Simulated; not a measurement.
System: rock-salt SnTe (cubic form, which distorts at low temperature). Method: HSE06-D3(BJ) (PAW).

Settings: plane-wave cutoff 460 eV, 8×8×8 k mesh, Fermi–Dirac smearing 0.01 eV, scalar-relativistic PAW data made under PBE.

Cell (relaxed at this level):

```
CELL_PARAMETERS angstrom
      0.00000     3.11775     3.11775
      3.11775     0.00000     3.11775
      3.11775     3.11775     0.00000
ATOMIC_POSITIONS crystal
  Sn 0.00000 0.00000 0.00000
  Te 0.50000 0.50000 0.50000
```

Give the computed bulk modulus B0, band gap, direct gap at Γ and pressure derivative B′ of the bulk modulus.


bulk modulus B0: 49.0 GPa
band gap: 0.01 eV (under three smearing widths, so not firm)
direct gap at Γ: 6.58 eV
pressure derivative B′ of the bulk modulus: 4.5

Measured, for comparison: band gap 0.3 eV (4 K, zero-point motion not removed, bulk gap, ARPES or transport; rounded; as tabulated in Ando (2013), arXiv:1304.5693); bulk modulus 37.8 GPa (temperature not stated, no zero-point or thermal correction; as tabulated in Toher et al. (2017), arXiv:1611.05714). Computed (rounded) less measured: bulk modulus +30 %.

Note: symmetry holds this phase in the static calculation, where it need not be a minimum.

Spin–orbit coupling is not included. In SnTe it strongly shifts the band edges at L, where the gap lies, so the computed gap of 0.01 eV is not directly comparable with the measured one.

Static lattice: no zero-point or thermal effects.

It cost about 28 core-minutes (a rough figure) of CPU time.
